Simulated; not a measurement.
**BH4 (doublet): correlated methods under varied settings at distance H1–H2 along a hydrogen transfer = 0.962 Å**

What do other methods and options give for BH4 (doublet) at this geometry, and how long do they take?

Method: the settings change from run to run; program: unnamed code, Gaussian basis.

5 further runs of the same task are left out: 1 for a mislabelled method, 4 that didn't finish.

## 1. The geometry

The geometry derives from fragments relaxed apart (PBE0/def2-TZVP) and kept rigid, so it is no stationary point. A hydrogen atom is moved between rigid fragments.

5 atoms, charge 0, spin multiplicity 2.

Atoms are counted from 1 here; the program's logs count them from 0.

Bond lengths: B3–H4 1.191 Å, B3–H5 1.191 Å. Angles: H4–B3–H5 129.4°.

Coordinates:

```tsv
atom	x (Å)	y (Å)	z (Å)
H1	-2.2267	0.0000	0.0000
H2	-1.2647	0.0000	0.0000
B3	0.1943	0.0000	0.0000
H4	0.7034	0.0000	1.0770
H5	0.7034	0.0000	-1.0770
```

## 2. MRCISD+Q(1,8)/6-31G

File in.yaml:

```yaml
crystal:
  periodic: [false, false, false]
  atoms:
    - {symbol: H, position_ang: [-2.226658, 0.000000, 0.000000]}
    - {symbol: H, position_ang: [-1.264658, 0.000000, 0.000000]}
    - {symbol: B, position_ang: [0.194342, 0.000000, 0.000000]}
    - {symbol: H, position_ang: [0.703415, 0.000000, 1.077008]}
    - {symbol: H, position_ang: [0.703416, 0.000000, -1.077008]}
basis:
  gaussian: {orbitals: 6-31G}
magnetization: {spin_polarized: false, initial_magnetization: 1}
correlation: {method: fic_mrcisd_q, electrons: outside_noble_gas, active_space: {window: {electrons: 1, orbitals: 8}}}
```

Command:

```
$ dft run in.yaml --threads 1 --pin off --events-out ev --progress --plain --max-ram 2393MiB
```

The program printed:

```text
Functional definition: HF
  name "HF"
  cite "Fock, Z. Phys. 61, 126 (1930) doi:10.1007/BF01340294"
  parent pbe
  exchange = exact_x
  correlation = 0
254 factors; integrals over basis functions are off by at most 5.0e-4 eV
mean field evaluation 1: about -729.4444 eV, gradient 9.0e0 eV
mean field evaluation 2: about -729.4406 eV, gradient 9.0e0 eV
mean field evaluation 4: about -730.0341 eV, gradient 7.9e-1 eV
mean field evaluation 8: about -730.0467 eV, gradient 3.4e-2 eV
mean field evaluation 16: about -728.8317 eV, gradient 2.0e-2 eV
mean field evaluation 32: about -728.8317 eV, gradient 1.9e-5 eV
mean field -730.04672983 eV, -26.8287224777 hartree, gradient 1.4e-6 eV, S^2 0.750000; 3 other end points of the search recorded, 0 dependent functions left out
reference -730.04672983 eV, -26.8287224777 hartree; 5, 4 occupied and 12, 13 virtual orbitals, 254 factors
state -730.04672983 eV, -26.8287224777 hartree
contracted CI cycle   1: correlation 0.00000000 eV, 0.0000000000 hartree, residual 1.08e1 eV
contracted CI cycle   2: correlation -2.24683037 eV, -0.0825694933 hartree, residual 1.92e0 eV
contracted CI cycle   3: correlation -2.33528597 eV, -0.0858201763 hartree, residual 4.90e-1 eV
contracted CI cycle   4: correlation -2.34049267 eV, -0.0860115193 hartree, residual 1.26e-1 eV
contracted CI cycle   5: correlation -2.34088391 eV, -0.0860258970 hartree, residual 4.52e-2 eV
contracted CI cycle   6: correlation -2.34093562 eV, -0.0860277973 hartree, residual 1.51e-2 eV
contracted CI cycle   7: correlation -2.34094059 eV, -0.0860279798 hartree, residual 4.59e-3 eV
contracted CI cycle   8: correlation -2.34094103 eV, -0.0860279960 hartree, residual 1.46e-3 eV
contracted CI cycle   9: correlation -2.34094108 eV, -0.0860279979 hartree, residual 4.67e-4 eV
state -730.04672983 eV, -26.8287224777 hartree; corrected -732.51727467 eV, -26.9195133261 hartree
WARN: 7 active orbitals are nearly empty or full. The corrections depend on them more than the energy does, and are more stable in an active space without them
Total energy: -732.51727467 eV, -26.9195133261 hartree
```

Wall time 0.97 s (1 thread of Arm Neoverse V2, shared host).

From the report: 4 determinants; active occupations 1.00, 0.00, 0.00, 0.00, 0.00, 0.00, 0.00, 0.00. The report marks this result as in doubt.

## 3. CCSD(T) on UHF/6-31G

in.yaml, as its differences from that of step 2:

```diff
@@ -10,3 +10,6 @@
   gaussian: {orbitals: 6-31G}
-magnetization: {spin_polarized: false, initial_magnetization: 1}
-correlation: {method: fic_mrcisd_q, electrons: outside_noble_gas, active_space: {window: {electrons: 1, orbitals: 8}}}
+magnetization: {spin_polarized: true, initial_magnetization: 1}
+correlation: {method: ccsd_t, electrons: outside_noble_gas}
+accuracy: high
+scf: {lower_state_search: full}
+output: {forces: true}
```

The command is unchanged.

The program printed:

```text
Functional definition: HF
  name "HF"
  cite "Fock, Z. Phys. 61, 126 (1930) doi:10.1007/BF01340294"
  parent pbe
  exchange = exact_x
  correlation = 0
407 factors; integrals over basis functions are off by at most 2.8e-9 eV
mean field evaluation 1: about -729.4564 eV, gradient 7.8e0 eV
mean field evaluation 2: about -729.4526 eV, gradient 7.8e0 eV
mean field evaluation 4: about -730.2549 eV, gradient 1.2e0 eV
mean field evaluation 8: about -730.2862 eV, gradient 6.9e-3 eV
mean field evaluation 16: about -730.2864 eV, gradient 4.9e-1 eV
mean field evaluation 32: about -730.2862 eV, gradient 3.5e-8 eV
mean field evaluation 64: about -728.0905 eV, gradient 1.3e1 eV
mean field evaluation 96: about -728.9346 eV, gradient 9.0e-3 eV
mean field -730.28620409 eV, -26.8375229944 hartree, gradient 2.0e-8 eV, S^2 0.781167; 6 other end points of the search recorded, 0 dependent functions left out
determinant -730.28620409 eV, -26.8375229944 hartree, with singles and doubles -732.47647878 eV, -26.9180141048 hartree
determinant -728.93257022 eV, -26.7877778674 hartree, with singles and doubles -731.46237007 eV, -26.8807462970 hartree
1 core orbitals not correlated: weight in the atoms' cores, before any rotation towards them, 1.000 or more for the frozen orbitals, at most 0.000 for the correlated occupied ones
reference -730.28620409 eV, -26.8375229944 hartree; 4, 3 occupied and 12, 13 virtual orbitals, 407 factors
second order -1.59615900 eV of doubles, -0.00000000 eV of singles
cycle   1  -2.19039444 eV  change   -1.2e-4 eV  update   2.2e-4
cycle   2  -2.19051808 eV  change   -1.2e-4 eV  update   1.4e-4
cycle   3  -2.19049681 eV  change    2.1e-5 eV  update   2.7e-5
cycle   4  -2.19048612 eV  change    1.1e-5 eV  update   8.5e-6
cycle   5  -2.19049359 eV  change   -7.5e-6 eV  update   2.3e-6
cycle   6  -2.19049646 eV  change   -2.9e-6 eV  update   5.3e-7
cycle   7  -2.19049713 eV  change   -6.6e-7 eV  update   1.6e-7
cycle   8  -2.19049713 eV  change    1.8e-9 eV  update   5.4e-8
cycle   9  -2.19049712 eV  change    1.2e-8 eV  update   2.2e-8
cycle  10  -2.19049711 eV  change    7.3e-9 eV  update   1.1e-8
cycle  11  -2.19049720 eV  change   -9.2e-8 eV  update   4.6e-8
cycle  12  -2.19049727 eV  change   -6.7e-8 eV  update   1.8e-8
cycle  13  -2.19049727 eV  change   -4.7e-9 eV  update   3.5e-9
cycle  14  -2.19049727 eV  change  -7.4e-10 eV  update   1.1e-9
cycle  15  -2.19049727 eV  change  -5.0e-10 eV  update  4.3e-10
perturbative correction -0.02812831 eV, -0.0010336962 hartree
the calculation of the forces begins
Total energy: -732.50482967 eV, -26.9190559806 hartree
Atom 0 at    -2.226658     0.000000     0.000000 Å, force    -0.335237     0.000000    -0.000000 eV/Å
Atom 1 at    -1.264658     0.000000     0.000000 Å, force     0.290864    -0.000000     0.000000 eV/Å
Atom 2 at     0.194342     0.000000     0.000000 Å, force    -0.566854    -0.000000    -0.000000 eV/Å
Atom 3 at     0.703415     0.000000     1.077008 Å, force     0.305614     0.000000     0.144408 eV/Å
Atom 4 at     0.703416     0.000000    -1.077008 Å, force     0.305614     0.000000    -0.144408 eV/Å
Dipole moment:     0.190567     0.000000     0.000000 e Å
```

Run time: 0.54 s. Hardware: 1 thread of Arm Neoverse V2, shared host.

From the report: ⟨S²⟩ of the determinant 0.781 (pure doublet: 0.75); correlation -2.2186 eV; T1 0.012; largest double amplitude 0.06.

## 4. MRCISD+Q(1,9)/6-31G

in.yaml, as its differences from that of step 3:

```diff
@@ -10,6 +10,3 @@
   gaussian: {orbitals: 6-31G}
-magnetization: {spin_polarized: true, initial_magnetization: 1}
-correlation: {method: ccsd_t, electrons: outside_noble_gas}
-accuracy: high
-scf: {lower_state_search: full}
-output: {forces: true}
+magnetization: {spin_polarized: false, initial_magnetization: 1}
+correlation: {method: fic_mrcisd_q, electrons: valence, active_space: {window: {electrons: 1, orbitals: 9}}}
```

Same command.

The program printed:

```text
Functional definition: HF
  name "HF"
  cite "Fock, Z. Phys. 61, 126 (1930) doi:10.1007/BF01340294"
  parent pbe
  exchange = exact_x
  correlation = 0
254 factors; integrals over basis functions are off by at most 5.0e-4 eV
mean field evaluation 1: about -729.4444 eV, gradient 9.0e0 eV
mean field evaluation 2: about -729.4406 eV, gradient 9.0e0 eV
mean field evaluation 4: about -730.0341 eV, gradient 7.9e-1 eV
mean field evaluation 8: about -730.0467 eV, gradient 3.4e-2 eV
mean field evaluation 16: about -728.8317 eV, gradient 2.0e-2 eV
mean field evaluation 32: about -728.8317 eV, gradient 1.9e-5 eV
mean field -730.04672983 eV, -26.8287224777 hartree, gradient 1.4e-6 eV, S^2 0.750000; 3 other end points of the search recorded, 0 dependent functions left out
reference -730.04672983 eV, -26.8287224777 hartree; 5, 4 occupied and 12, 13 virtual orbitals, 254 factors
state -730.04672983 eV, -26.8287224777 hartree
contracted CI cycle   1: correlation 0.00000000 eV, 0.0000000000 hartree, residual 1.08e1 eV
contracted CI cycle   2: correlation -2.25039682 eV, -0.0827005578 hartree, residual 1.90e0 eV
contracted CI cycle   3: correlation -2.33390277 eV, -0.0857693449 hartree, residual 4.57e-1 eV
contracted CI cycle   4: correlation -2.33862444 eV, -0.0859428630 hartree, residual 1.20e-1 eV
contracted CI cycle   5: correlation -2.33894824 eV, -0.0859547625 hartree, residual 4.62e-2 eV
contracted CI cycle   6: correlation -2.33899943 eV, -0.0859566438 hartree, residual 1.47e-2 eV
contracted CI cycle   7: correlation -2.33900428 eV, -0.0859568220 hartree, residual 4.16e-3 eV
contracted CI cycle   8: correlation -2.33900464 eV, -0.0859568349 hartree, residual 1.53e-3 eV
contracted CI cycle   9: correlation -2.33900468 eV, -0.0859568366 hartree, residual 4.59e-4 eV
state -730.04672983 eV, -26.8287224777 hartree; corrected -732.51471949 eV, -26.9194194248 hartree
WARN: 8 active orbitals are nearly empty or full. The corrections depend on them more than the energy does, and are more stable in an active space without them
Total energy: -732.51471949 eV, -26.9194194248 hartree
```

It took 1.4 s on 1 thread of Arm Neoverse V2, shared host; peak memory 0.3 GiB.

From the report: 5 determinants; active occupations 1.00, 0.00, 0.00, 0.00, 0.00, 0.00, 0.00, 0.00, 0.00. The report marks this result as in doubt.

## 5. CISDTQ/STO-3G

in.yaml, as its differences from that of step 4:

```diff
@@ -9,4 +9,5 @@
 basis:
-  gaussian: {orbitals: 6-31G}
+  gaussian: {orbitals: STO-3G}
 magnetization: {spin_polarized: false, initial_magnetization: 1}
-correlation: {method: fic_mrcisd_q, electrons: valence, active_space: {window: {electrons: 1, orbitals: 9}}}
+correlation: {active_space: {ras: {orbitals: [3, 1, 4], electrons: 7, max_holes: 4, max_particles: 4}, fixed_orbitals: true}}
+output: {forces: true}
```

The command is unchanged.

The program printed:

```text
Functional definition: HF
  name "HF"
  cite "Fock, Z. Phys. 61, 126 (1930) doi:10.1007/BF01340294"
  parent pbe
  exchange = exact_x
  correlation = 0
112 factors; integrals over basis functions are off by at most 2.9e-5 eV
mean field evaluation 1: about -719.5582 eV, gradient 1.1e1 eV
mean field evaluation 2: about -719.5774 eV, gradient 1.1e1 eV
mean field evaluation 4: about -720.5177 eV, gradient 8.3e-1 eV
mean field evaluation 8: about -720.5254 eV, gradient 9.9e-4 eV
mean field evaluation 16: about -718.8546 eV, gradient 3.7e-5 eV
mean field -720.52539307 eV, -26.4788198056 hartree, gradient 3.7e-6 eV, S^2 0.750000; 3 other end points of the search recorded, 0 dependent functions left out
reference -720.52539307 eV, -26.4788198056 hartree; 5, 4 occupied and 4, 5 virtual orbitals, 112 factors
state -722.53240805 eV, -26.5525762458 hartree
the calculation of the forces begins
Total energy: -722.53240805 eV, -26.5525762458 hartree
Atom 0 at    -2.226658     0.000000     0.000000 Å, force     0.449457     0.000000     0.000000 eV/Å
Atom 1 at    -1.264658     0.000000     0.000000 Å, force    -0.338089    -0.000000    -0.000000 eV/Å
Atom 2 at     0.194342     0.000000     0.000000 Å, force    -0.644899    -0.000000    -0.000000 eV/Å
Atom 3 at     0.703415     0.000000     1.077008 Å, force     0.266766     0.000000    -0.366268 eV/Å
Atom 4 at     0.703416     0.000000    -1.077008 Å, force     0.266765    -0.000000     0.366268 eV/Å
Dipole moment:     0.086221     0.000000     0.000000 e Å
```

Wall time 0.27 s (1 thread of Arm Neoverse V2, shared host).

From the report: 790 determinants.

## 6. CASSCF(5,6)/6-31G

in.yaml, as its differences from that of step 5:

```diff
@@ -9,5 +9,4 @@
 basis:
-  gaussian: {orbitals: STO-3G}
+  gaussian: {orbitals: 6-31G}
 magnetization: {spin_polarized: false, initial_magnetization: 1}
-correlation: {active_space: {ras: {orbitals: [3, 1, 4], electrons: 7, max_holes: 4, max_particles: 4}, fixed_orbitals: true}}
-output: {forces: true}
+correlation: {active_space: {window: {electrons: 5, orbitals: 6}, states: [{multiplicity: 2, weights: [1, 0.5, 1, 1]}, {multiplicity: 4, weights: [1]}]}}
```

Launched as before.

The program printed:

```text
Functional definition: HF
  name "HF"
  cite "Fock, Z. Phys. 61, 126 (1930) doi:10.1007/BF01340294"
  parent pbe
  exchange = exact_x
  correlation = 0
385 factors; integrals over basis functions are off by at most 1.7e-7 eV
mean field evaluation 1: about -729.4444 eV, gradient 9.0e0 eV
mean field evaluation 2: about -729.4406 eV, gradient 9.0e0 eV
mean field evaluation 4: about -730.0341 eV, gradient 7.9e-1 eV
mean field evaluation 8: about -730.0467 eV, gradient 3.4e-2 eV
mean field evaluation 16: about -728.8317 eV, gradient 2.0e-2 eV
mean field evaluation 32: about -728.8317 eV, gradient 1.9e-5 eV
mean field -730.04674117 eV, -26.8287228945 hartree, gradient 1.4e-6 eV, S^2 0.750000; 3 other end points of the search recorded, 0 dependent functions left out
reference -730.04674117 eV, -26.8287228945 hartree; 5, 4 occupied and 12, 13 virtual orbitals, 385 factors
state -730.86619881 eV, -26.8588374075 hartree
state -729.30113548 eV, -26.8013223909 hartree
state -724.56642222 eV, -26.6273248879 hartree
state -723.77854578 eV, -26.5983709627 hartree
state -725.30849448 eV, -26.6545955405 hartree
Total energy: -726.48227312 eV, -26.6977311098 hartree
```

It took 0.63 s on 1 thread of Arm Neoverse V2, shared host.

From the report: 300 determinants; active occupations (of the averaged states) 1.96, 1.32, 0.89, 0.78, 0.03, 0.01.

(Part 1 of 2 ends here.)
